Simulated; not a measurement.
# C₃H₃FO: single points with varied inputs, part 2 of 2

Gaussian basis; the settings change from run to run. Earlier steps stand in the parts before.

**7. LC-wPBE/def2-TZVPP**

Input file in.yaml:

```yaml
crystal:
  periodic: [false, false, false]
  atoms:
    - {symbol: C, position_ang: [-0.618135, 0.045104, 0.745584]}
    - {symbol: C, position_ang: [0.229682, 0.358523, -0.433528]}
    - {symbol: C, position_ang: [0.577937, -0.641815, -1.480238]}
    - {symbol: F, position_ang: [1.761523, -1.126084, -1.224371]}
    - {symbol: O, position_ang: [0.626016, 1.454426, -0.770257]}
    - {symbol: H, position_ang: [-0.873202, 0.959966, 1.279723]}
    - {symbol: H, position_ang: [-0.084581, -0.640905, 1.410943]}
    - {symbol: H, position_ang: [-1.527138, -0.466213, 0.416343]}
basis:
  gaussian: {orbitals: def2-TZVPP}
hamiltonian: {xc: {name: LC-wPBE}}
output: {forces: true}
```

Run with:

```console
> dft run in.yaml --threads 2 --pin off --events-out ev --progress --plain --max-ram 4352MiB
```

The log of the run (excerpt; [...] marks lines left out):

```text
Functional definition: LC-wPBE
  name "LC-wPBE"
  cite "Vydrov & Scuseria, J. Chem. Phys. 125, 234109 (2006) doi:10.1063/1.2409292"
  cite "Heyd & Scuseria, J. Chem. Phys. 120, 7274 (2004) doi:10.1063/1.1668634"
  cite "Ernzerhof & Perdew, J. Chem. Phys. 109, 3313 (1998) doi:10.1063/1.476928"
  cite "Perdew, Burke & Ernzerhof, Phys. Rev. Lett. 77, 3865 (1996) doi:10.1103/PhysRevLett.77.3865"
  parent pbe
[...]
1024 factors; their error is unknown
294 factors; integrals over basis functions are off by at most 2.0e-5 eV
[...]
mean field -7918.22027490 eV, -290.9892279402 hartree, gradient 2.9e-5 eV, S^2 0.000000; 0 other end points of the search recorded, 0 dependent functions left out
[...]
reference -7918.22027491 eV, -290.9892279404 hartree; 19, 19 occupied and 178, 178 virtual orbitals, 1024 factors
Total energy: -7918.22027491 eV, -290.9892279404 hartree
Atom 0 at    -0.618135     0.045104     0.745584 Å, force    -0.034293    -0.086025     0.105999 eV/Å
Atom 1 at     0.229682     0.358523    -0.433528 Å, force     0.130076     0.392216    -0.158730 eV/Å
Atom 2 at     0.577937    -0.641815    -1.480238 Å, force     0.047349    -0.194867    -0.078129 eV/Å
Atom 3 at     1.761523    -1.126084    -1.224371 Å, force    -0.104715     0.091986     0.048278 eV/Å
Atom 4 at     0.626016     1.454426    -0.770257 Å, force    -0.115043    -0.266201     0.184570 eV/Å
Atom 5 at    -0.873202     0.959966     1.279723 Å, force     0.036399    -0.070113    -0.059784 eV/Å
Atom 6 at    -0.084581    -0.640905     1.410943 Å, force    -0.041837     0.072553    -0.057968 eV/Å
Atom 7 at    -1.527138    -0.466213     0.416343 Å, force     0.082063     0.060452     0.015764 eV/Å
Dipole moment:    -0.240044    -0.300336     0.573970 e Å
```

Wall time 2.3 s (2 threads of AMD EPYC 9B14, shared host); peak memory 0.28 GiB.

Largest force 0.443 eV/Å, dipole 3.32 D.

**8. B3LYP5/pcseg-2**

Options: atoms shaken by 0.15 Å.

Input file in.yaml:

```yaml
crystal:
  periodic: [false, false, false]
  atoms:
    - {symbol: C, position_ang: [-1.034599, 0.066369, 0.668495]}
    - {symbol: C, position_ang: [0.084439, 0.362032, -0.389894]}
    - {symbol: C, position_ang: [0.489699, -0.816036, -1.387834]}
    - {symbol: F, position_ang: [1.616999, -1.208003, -1.022083]}
    - {symbol: O, position_ang: [0.682846, 1.426437, -0.688454]}
    - {symbol: H, position_ang: [-0.756961, 0.842317, 1.077596]}
    - {symbol: H, position_ang: [0.163707, -0.666218, 1.454638]}
    - {symbol: H, position_ang: [-1.712880, -0.384808, 0.616802]}
basis:
  gaussian: {orbitals: pcseg-2}
hamiltonian: {xc: {name: B3LYP5}}
output: {forces: true}
```

Launched as before.

The log of the run (excerpt; [...] marks lines left out):

```text
Functional definition: B3LYP5
  name "B3LYP5"
  cite "Stephens, Devlin, Chabalowski & Frisch, J. Phys. Chem. 98, 11623 (1994) doi:10.1021/j100096a001"
  cite "Becke, Phys. Rev. A 38, 3098 (1988) doi:10.1103/PhysRevA.38.3098"
  cite "Lee, Yang & Parr, Phys. Rev. B 37, 785 (1988) doi:10.1103/PhysRevB.37.785"
  cite "Vosko, Wilk & Nusair, Can. J. Phys. 58, 1200 (1980) doi:10.1139/p80-159"
[...]
945 factors; their error is unknown
[...]
mean field -7913.61634383 eV, -290.8200365940 hartree, gradient 8.2e-6 eV, S^2 0.000000; 0 other end points of the search recorded, 0 dependent functions left out
[...]
reference -7913.61658268 eV, -290.8200453715 hartree; 19, 19 occupied and 173, 173 virtual orbitals, 945 factors
Total energy: -7913.61658268 eV, -290.8200453715 hartree
Atom 0 at    -1.034599     0.066369     0.668495 Å, force    22.556654     4.628399    -1.767555 eV/Å
Atom 1 at     0.084439     0.362032    -0.389894 Å, force     0.470754    -0.732231    -3.490044 eV/Å
Atom 2 at     0.489699    -0.816036    -1.387834 Å, force    -2.786452     2.128240     0.449030 eV/Å
Atom 3 at     1.616999    -1.208003    -1.022083 Å, force     2.652601    -1.152743     0.615256 eV/Å
Atom 4 at     0.682846     1.426437    -0.688454 Å, force    -2.073681    -2.389560     1.723163 eV/Å
Atom 5 at    -0.756961     0.842317     1.077596 Å, force     0.006475     8.006899     5.594340 eV/Å
Atom 6 at     0.163707    -0.666218     1.454638 Å, force    -3.238044     1.123416    -1.659794 eV/Å
Atom 7 at    -1.712880    -0.384808     0.616802 Å, force   -17.588307   -11.612420    -1.464396 eV/Å
Dipole moment:    -0.300737    -0.284153     0.490566 e Å
```

It took 2.7 s on 2 threads of AMD EPYC 9B14, shared host; peak memory 0.38 GiB.

Largest force 23.094 eV/Å, dipole 3.08 D.

**9. HSE06/ANO-RCC-VTZP**

Set apart from the defaults: multiplicity 3, high accuracy.

Input file in.yaml:

```yaml
crystal:
  periodic: [false, false, false]
  atoms:
    - {symbol: C, position_ang: [-0.618135, 0.045104, 0.745584]}
    - {symbol: C, position_ang: [0.229682, 0.358523, -0.433528]}
    - {symbol: C, position_ang: [0.577937, -0.641815, -1.480238]}
    - {symbol: F, position_ang: [1.761523, -1.126084, -1.224371]}
    - {symbol: O, position_ang: [0.626016, 1.454426, -0.770257]}
    - {symbol: H, position_ang: [-0.873202, 0.959966, 1.279723]}
    - {symbol: H, position_ang: [-0.084581, -0.640905, 1.410943]}
    - {symbol: H, position_ang: [-1.527138, -0.466213, 0.416343]}
basis:
  gaussian: {orbitals: ANO-RCC-VTZP}
magnetization: {spin_polarized: true, initial_magnetization: 2}
hamiltonian: {xc: {name: HSE06}}
accuracy: high
output: {forces: true}
```

Same command.

The log of the run:

```text
Functional definition: HSE06
  name "HSE06"
  cite "Heyd, Scuseria & Ernzerhof, J. Chem. Phys. 118, 8207 (2003) doi:10.1063/1.1564060"
  cite "Krukau, Vydrov, Izmaylov & Scuseria, J. Chem. Phys. 125, 224106 (2006) doi:10.1063/1.2404663"
  cite "Heyd & Scuseria, J. Chem. Phys. 120, 7274 (2004) doi:10.1063/1.1668634"
  cite "Ernzerhof & Perdew, J. Chem. Phys. 109, 3313 (1998) doi:10.1063/1.476928"
  cite "Perdew, Burke & Ernzerhof, Phys. Rev. Lett. 77, 3865 (1996) doi:10.1103/PhysRevLett.77.3865"
  parent pbe
  parameter a = 0.25
  parameter omega = 0.11/bohr
  # The whole range is PBE's own exchange, as in plane waves. The composition of these papers is wPBEh.
  exchange = pbe_x - a*pbe_x_sr(omega) + a*exact_x_sr(omega)
  correlation = pbe_c
3720 factors; integrals over basis functions are off by at most 3.2e-9 eV
125 factors; integrals over basis functions are off by at most 9.5e-10 eV
mean field evaluation 1: about -7910.6307 eV, gradient 4.1e1 eV
mean field evaluation 2: about -7884.4344 eV, gradient 8.4e1 eV
mean field evaluation 4: about -7918.2722 eV, gradient 6.3e0 eV
mean field evaluation 8: about -7918.7279 eV, gradient 9.9e-1 eV
mean field evaluation 16: about -7918.7381 eV, gradient 3.7e-3 eV
mean field evaluation 32: about -7918.7381 eV, gradient 1.5e-7 eV
mean field -7918.73812745 eV, -291.0082586703 hartree, gradient 5.6e-8 eV, S^2 2.012879; 0 other end points of the search recorded, 0 dependent functions left out
the calculation of the forces begins
reference -7918.73813407 eV, -291.0082589135 hartree; 20, 18 occupied and 172, 174 virtual orbitals, 3720 factors
Total energy: -7918.73813407 eV, -291.0082589135 hartree
Relativity: scalar
Atom 0 at    -0.618135     0.045104     0.745584 Å, force     0.143407    -0.114555     0.214686 eV/Å
Atom 1 at     0.229682     0.358523    -0.433528 Å, force    -0.743699     2.035800    -1.832857 eV/Å
Atom 2 at     0.577937    -0.641815    -1.480238 Å, force    -0.179685    -1.038301     0.909710 eV/Å
Atom 3 at     1.761523    -1.126084    -1.224371 Å, force     0.966386    -0.909835    -0.651807 eV/Å
Atom 4 at     0.626016     1.454426    -0.770257 Å, force    -0.301885     0.054607     1.429145 eV/Å
Atom 5 at    -0.873202     0.959966     1.279723 Å, force     0.072802    -0.036685    -0.012611 eV/Å
Atom 6 at    -0.084581    -0.640905     1.410943 Å, force    -0.061312     0.000286    -0.014508 eV/Å
Atom 7 at    -1.527138    -0.466213     0.416343 Å, force     0.103985     0.008684    -0.041757 eV/Å
Dipole moment:    -0.360967    -0.277889     0.397145 e Å
```

Wall time 2.5 min (2 threads of AMD EPYC 9B14, shared host); peak memory 1.5 GiB.

Largest force 2.838 eV/Å, dipole 2.90 D, ⟨S²⟩ 2.013.

**10. wB97X/STO-3G**

Options: multiplicity 3, restricted open-shell orbitals.

Edit in.yaml of step 9 so:

```diff
@@ -12,6 +12,5 @@
 basis:
-  gaussian: {orbitals: ANO-RCC-VTZP}
-magnetization: {spin_polarized: true, initial_magnetization: 2}
-hamiltonian: {xc: {name: HSE06}}
-accuracy: high
+  gaussian: {orbitals: STO-3G}
+magnetization: {spin_polarized: false, initial_magnetization: 2}
+hamiltonian: {xc: {name: wB97X}}
 output: {forces: true}
```

The command is unchanged.

The log of the run (excerpt; [...] marks lines left out):

```text
Functional definition: wB97X
  name "wB97X"
  cite "Chai & Head-Gordon, J. Chem. Phys. 128, 084106 (2008) doi:10.1063/1.2834918"
  cite "Becke, J. Chem. Phys. 107, 8554 (1997) doi:10.1063/1.475007"
[...]
  # The coefficients of nought are those of the uniform gas.
[...]
      + exact_x_lr(omega)
[...]
      + integral(e_c_pw_opposite_spin*poly(b97_u_opposite, 1, cos1, cos2, cos3, cos4))
400 factors; integrals over basis functions are off by at most 3.4e-5 eV
130 factors; integrals over basis functions are off by at most 1.6e-6 eV
[...]
mean field -7811.32103862 eV, -287.0607534657 hartree, gradient 2.2e-5 eV, S^2 2.000000; 0 other end points of the search recorded, 0 dependent functions left out
[...]
reference -7811.32102605 eV, -287.0607530037 hartree; 20, 18 occupied and 8, 10 virtual orbitals, 400 factors
Total energy: -7811.32102605 eV, -287.0607530037 hartree
Atom 0 at    -0.618135     0.045104     0.745584 Å, force    -0.775199    -0.747020     1.457443 eV/Å
Atom 1 at     0.229682     0.358523    -0.433528 Å, force    -1.432230    -0.779401    -1.410766 eV/Å
Atom 2 at     0.577937    -0.641815    -1.480238 Å, force    -1.926868    -1.638715    -0.456309 eV/Å
Atom 3 at     1.761523    -1.126084    -1.224371 Å, force     3.150820    -1.872039    -0.382541 eV/Å
Atom 4 at     0.626016     1.454426    -0.770257 Å, force     1.272472     4.912605     0.340757 eV/Å
Atom 5 at    -0.873202     0.959966     1.279723 Å, force    -0.109424     0.197667     0.245524 eV/Å
Atom 6 at    -0.084581    -0.640905     1.410943 Å, force     0.040437    -0.062353     0.250030 eV/Å
Atom 7 at    -1.527138    -0.466213     0.416343 Å, force    -0.220009    -0.010745    -0.044138 eV/Å
Dipole moment:    -0.131049    -0.190345     0.244180 e Å
```

Run time: 2 s. Hardware: 2 threads of AMD EPYC 9B14, shared host.

Largest force 5.086 eV/Å, dipole 1.61 D.

**11. All runs side by side**

| level | charge | multiplicity | geometry | functions | energy (eV) | time |
| --- | --- | --- | --- | --- | --- | --- |
| r2SCAN0/cc-pVTZ-DK | 1 | 2 | relaxed | 192 | -7913.258 | 9 s |
| PBE0-DH/def2-TZVP | 0 | 1 | relaxed | 173 | -7914.447 | 7.5 s |
| r2SCANh/def2-SVP | 0 | 3 | relaxed | 85 | -7908.671 | 2.8 s |
| RPBE/x2c-TZVPPall | 0 | 1 | relaxed | 197 | -7928.428 | 2 s |
| r2SCAN/aug-pcseg-2 | 0 | 1 | shaken | 299 | -7923.255 | 7.5 s |
| LC-wPBE/def2-TZVPP | 0 | 1 | relaxed | 197 | -7918.220 | 2.3 s |
| B3LYP5/pcseg-2 | 0 | 1 | shaken | 192 | -7913.617 | 2.7 s |
| HSE06/ANO-RCC-VTZP | 0 | 3 | relaxed | 192 | -7918.738 | 2.5 min |
| wB97X/STO-3G | 0 | 3 | relaxed | 28 | -7811.321 | 2 s |

**12. Outcome**

The summary covers parts 1 to 2.

| quantity | value |
| --- | --- |
| runs | 9 |
| quickest | wB97X/STO-3G, 2 s |
| slowest | HSE06/ANO-RCC-VTZP, 2.5 min |
| spread of total energies, same state and geometry | 14.0 eV |
| dipole, same state and geometry | 3.06 to 3.32 D |

Run time spans a factor of 76, from wB97X/STO-3G to HSE06/ANO-RCC-VTZP. The jobs differ in tasks and options as well as level. The totals spread over 14 eV; they can't be compared across methods or bases. At the PBE0-D4/def2-TZVP geometry and in the same state, runs without warnings or point charges leave forces up to 1.79 eV/Å (RPBE/x2c-TZVPPall), against 23.1 eV/Å where the atoms were moved. At that geometry and state the dipole changes by 9 % between the lowest and highest value.
